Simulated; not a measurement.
# OF+ (singlet): correlated methods under varied settings at distance O1–F2 = 1.466 Å, part 2 of 2

Gaussian basis; the settings change from run to run.

**9. CCSDT(Q) on RHF/6-31G**

File in.yaml:

```yaml
crystal:
  periodic: [false, false, false]
  atoms:
    - {symbol: O, position_ang: [0.000000, 0.000000, 0.000000]}
    - {symbol: F, position_ang: [0.000000, 0.000000, 1.466000]}
basis:
  gaussian: {orbitals: 6-31G}
total_charge: 1
magnetization: {spin_polarized: false}
correlation: {method: ccsdt_q, electrons: outside_noble_gas, diis_vectors: 4}
scf: {lower_state_search: light}
```

The run is started by

```
$ dft run in.yaml --threads 1 --pin off --events-out ev --progress --plain --max-ram 2393MiB
```

Output:

```text
Functional definition: HF
  name "HF"
  cite "Fock, Z. Phys. 61, 126 (1930) doi:10.1007/BF01340294"
  parent pbe
  exchange = exact_x
  correlation = 0
269 factors; integrals over basis functions are off by at most 3.1e-8 eV
mean field evaluation 1: about -4714.9065 eV, gradient 5.1e1 eV
mean field evaluation 2: about -4714.9116 eV, gradient 5.1e1 eV
mean field evaluation 4: about -4719.8481 eV, gradient 4.4e0 eV
mean field evaluation 8: about -4720.3862 eV, gradient 2.6e-1 eV
mean field evaluation 16: about -4720.3833 eV, gradient 1.3e-6 eV
mean field evaluation 32: about -4720.3406 eV, gradient 4.6e0 eV
mean field evaluation 64: about -4720.4210 eV, gradient 7.5e-1 eV
mean field evaluation 96: about -4720.2066 eV, gradient 2.6e0 eV
mean field -4720.38333238 eV, -173.4708878744 hartree, gradient 1.3e-6 eV, S^2 0.000000; 3 other end points of the search recorded, 0 dependent functions left out; unrestricted orbitals would lower it
mean field evaluation 128: about -4720.3798 eV, gradient 1.2e0 eV
mean field evaluation 160: about -4721.1116 eV, gradient 3.3e0 eV
mean field evaluation 192: about -4702.7020 eV, gradient 7.2e1 eV
mean field evaluation 224: about -4714.3222 eV, gradient 2.0e1 eV
mean field evaluation 256: about -4722.4375 eV, gradient 6.1e0 eV
mean field evaluation 288: about -4722.7342 eV, gradient 1.9e-4 eV
unrestricted determinant -4723.03051997 eV, -173.5681702240 hartree, S^2 1.4130
2 core orbitals not correlated: weight in the atoms' cores, before any rotation towards them, 1.000 or more for the frozen orbitals, at most 0.000 for the correlated occupied ones
reference -4720.38333238 eV, -173.4708878744 hartree; 6, 6 occupied and 10, 10 virtual orbitals, 269 factors
second order -6.48908318 eV of doubles, -0.00000000 eV of singles
cycle   1  -6.35986263 eV  change    1.3e-1 eV  update   1.9e-1
cycle   2  -7.09496106 eV  change   -7.4e-1 eV  update   1.2e-1
cycle   3  -7.79604887 eV  change   -7.0e-1 eV  update   1.1e-1
cycle   4  -8.12038706 eV  change   -3.2e-1 eV  update   7.6e-2
cycle   5  -8.47948940 eV  change   -3.6e-1 eV  update   5.8e-2
cycle   6  -8.69875605 eV  change   -2.2e-1 eV  update   3.9e-2
cycle   7  -8.57853546 eV  change    1.2e-1 eV  update   2.8e-2
cycle   8  -8.70537733 eV  change   -1.3e-1 eV  update   1.6e-2
cycle   9  -8.67398148 eV  change    3.1e-2 eV  update   1.1e-2
cycle  10  -8.68386762 eV  change   -9.9e-3 eV  update   7.1e-3
cycle  11  -8.68192597 eV  change    1.9e-3 eV  update   6.4e-3
cycle  12  -8.68983249 eV  change   -7.9e-3 eV  update   6.3e-3
cycle  13  -8.69525888 eV  change   -5.4e-3 eV  update   6.1e-3
cycle  14  -8.70055721 eV  change   -5.3e-3 eV  update   5.9e-3
cycle  15  -8.72554706 eV  change   -2.5e-2 eV  update   5.7e-3
cycle  16  -8.72914794 eV  change   -3.6e-3 eV  update   4.3e-3
cycle  17  -8.73742990 eV  change   -8.3e-3 eV  update   3.2e-3
cycle  18  -8.74127696 eV  change   -3.8e-3 eV  update   2.5e-3
cycle  19  -8.74026178 eV  change    1.0e-3 eV  update   2.0e-3
cycle  20  -8.74144783 eV  change   -1.2e-3 eV  update   1.4e-3
cycle  21  -8.74045422 eV  change    9.9e-4 eV  update   1.1e-3
cycle  22  -8.74089283 eV  change   -4.4e-4 eV  update   8.2e-4
cycle  23  -8.74204308 eV  change   -1.2e-3 eV  update   6.5e-4
cycle  24  -8.74345081 eV  change   -1.4e-3 eV  update   5.8e-4
cycle  25  -8.74431953 eV  change   -8.7e-4 eV  update   3.6e-4
cycle  26  -8.74566449 eV  change   -1.3e-3 eV  update   3.0e-4
cycle  27  -8.74642317 eV  change   -7.6e-4 eV  update   2.7e-4
cycle  28  -8.74636998 eV  change    5.3e-5 eV  update   2.1e-4
cycle  29  -8.74677135 eV  change   -4.0e-4 eV  update   2.0e-4
cycle  30  -8.74735873 eV  change   -5.9e-4 eV  update   1.6e-4
cycle  31  -8.74753146 eV  change   -1.7e-4 eV  update   9.8e-5
cycle  32  -8.74776583 eV  change   -2.3e-4 eV  update   5.2e-5
cycle  33  -8.74789775 eV  change   -1.3e-4 eV  update   2.1e-5
cycle  34  -8.74796375 eV  change   -6.6e-5 eV  update   1.3e-5
cycle  35  -8.74798366 eV  change   -2.0e-5 eV  update   7.8e-6
cycle  36  -8.74796771 eV  change    1.6e-5 eV  update   6.2e-6
cycle  37  -8.74796492 eV  change    2.8e-6 eV  update   4.8e-6
cycle  38  -8.74795332 eV  change    1.2e-5 eV  update   4.2e-6
cycle  39  -8.74794791 eV  change    5.4e-6 eV  update   3.4e-6
cycle  40  -8.74795495 eV  change   -7.0e-6 eV  update   2.4e-6
cycle  41  -8.74795494 eV  change    1.3e-8 eV  update   1.5e-6
cycle  42  -8.74795804 eV  change   -3.1e-6 eV  update   1.3e-6
cycle  43  -8.74795922 eV  change   -1.2e-6 eV  update   9.4e-7
cycle  44  -8.74795884 eV  change    3.8e-7 eV  update   7.8e-7
cycle  45  -8.74795895 eV  change   -1.1e-7 eV  update   7.0e-7
cycle  46  -8.74795911 eV  change   -1.6e-7 eV  update   6.8e-7
cycle  47  -8.74795867 eV  change    4.4e-7 eV  update   6.1e-7
cycle  48  -8.74795940 eV  change   -7.3e-7 eV  update   7.8e-7
cycle  49  -8.74795945 eV  change   -4.7e-8 eV  update   6.9e-7
cycle  50  -8.74795987 eV  change   -4.2e-7 eV  update   6.7e-7
cycle  51  -8.74796195 eV  change   -2.1e-6 eV  update   5.4e-7
cycle  52  -8.74796212 eV  change   -1.8e-7 eV  update   3.9e-7
perturbative correction -0.37716890 eV, -0.0138607016 hartree
WARN: the results are in doubt because among natural orbitals full CI differs from the method by +0.082 eV
Total energy: -4729.50846341 eV, -173.8062302544 hartree
In doubt: among natural orbitals full CI differs from the method by +0.082 eV
```

Run time: 1.7 s. Hardware: 1 thread of Arm Neoverse V1, shared host.

From the report: correlation -9.1251 eV; T1 0.138; largest double amplitude 0.51. The program marks this result as in doubt; its last lines say why.

**10. CISD/def2-TZVP**

File in.yaml:

```yaml
crystal:
  periodic: [false, false, false]
  atoms:
    - {symbol: O, position_ang: [0.000000, 0.000000, 0.000000]}
    - {symbol: F, position_ang: [0.000000, 0.000000, 1.466000]}
basis:
  gaussian: {orbitals: def2-TZVP}
total_charge: 1
correlation: {active_space: {ras: {orbitals: [6, 0, 54], electrons: 12, max_holes: 2, max_particles: 2}, fixed_orbitals: true}}
```

Same command.

Output:

```text
Functional definition: HF
  name "HF"
  cite "Fock, Z. Phys. 61, 126 (1930) doi:10.1007/BF01340294"
  parent pbe
  exchange = exact_x
  correlation = 0
418 factors; integrals over basis functions are off by at most 8.2e-4 eV
mean field evaluation 1: about -4717.8464 eV, gradient 5.6e1 eV
mean field evaluation 2: about -4717.8515 eV, gradient 5.6e1 eV
mean field evaluation 4: about -4723.0474 eV, gradient 5.1e0 eV
mean field evaluation 8: about -4723.5578 eV, gradient 4.2e-1 eV
mean field evaluation 16: about -4722.8232 eV, gradient 7.5e0 eV
mean field -4723.55796174 eV, -173.5875533514 hartree, gradient 4.0e-6 eV, S^2 0.000000; 2 other end points of the search recorded, 0 dependent functions left out
reference -4723.55796174 eV, -173.5875533514 hartree; 8, 8 occupied and 54, 54 virtual orbitals, 418 factors
state -4735.54316959 eV, -174.0280016159 hartree
Total energy: -4735.54316959 eV, -174.0280016159 hartree
```

Run time: 2.3 s. Hardware: 1 thread of Arm Neoverse V1, shared host.

From the report: 38,751 determinants.

**11. The runs in one table**

Where basis and cores are those of an earlier FCI/6-31G run (-4729.3155 eV), and the records show the same count of frozen orbitals and kind of state, the miss against it is given; a blank cell means that this couldn't be shown. † marks a result that the program doubts.

| level | correlated | functions | energy (eV) | from FCI (meV) | time |
| --- | --- | --- | --- | --- | --- |
| MP2 on UHF/aug-cc-pVDZ | all | 46 | -4732.9879 |  | 2.7 s |
| CASCI(2,6)/6-31G |  | 18 | -4720.5518 | 8763.6 | 0.12 s |
| MP2 on RHF/def2-mTZVP | outside noble gas | 43 | -4733.3245 |  | 0.18 s |
| CCSDT/6-31G (on PBE orbitals, relativity set) † | outside noble gas | 18 | -4734.1710 |  | 3.8 s |
| NEVPT4(SD)(6,3)/6-31G † | outside noble gas | 18 | -4727.3118 | 2003.7 | 0.39 s |
| CCSD(T) on RHF/6-31G (beside a point charge) | valence | 18 | -4725.9625 |  | 0.96 s |
| BCCD(T)/aug-cc-pVDZ (on r2SCAN orbitals) † | valence | 46 | -4734.4900 |  | 6.5 s |
| CCSDT(Q) on RHF/6-31G † | outside noble gas | 18 | -4729.5085 | -193.0 | 1.7 s |
| CISD/def2-TZVP | outside noble gas | 62 | -4735.5432 |  | 2.3 s |

**12. Summary of results**

The summary covers parts 1 to 2.

```
quantity                                              value
    runs                                                  9
quickest                           CASCI(2,6)/6-31G, 0.12 s
 slowest  BCCD(T)/aug-cc-pVDZ (on r2SCAN orbitals) †, 6.5 s
```

Total energies in different bases, with other cores or another treatment of relativity can't be set against each other. BCCD(T)/aug-cc-pVDZ (on r2SCAN orbitals) † took 54 times as long as CASCI(2,6)/6-31G; the jobs differ in more than the method. Among the correlated runs with a miss given, it spans -193 to +2004 meV. Hartree-Fock, CASSCF and CASCI lack dynamic correlation by design.
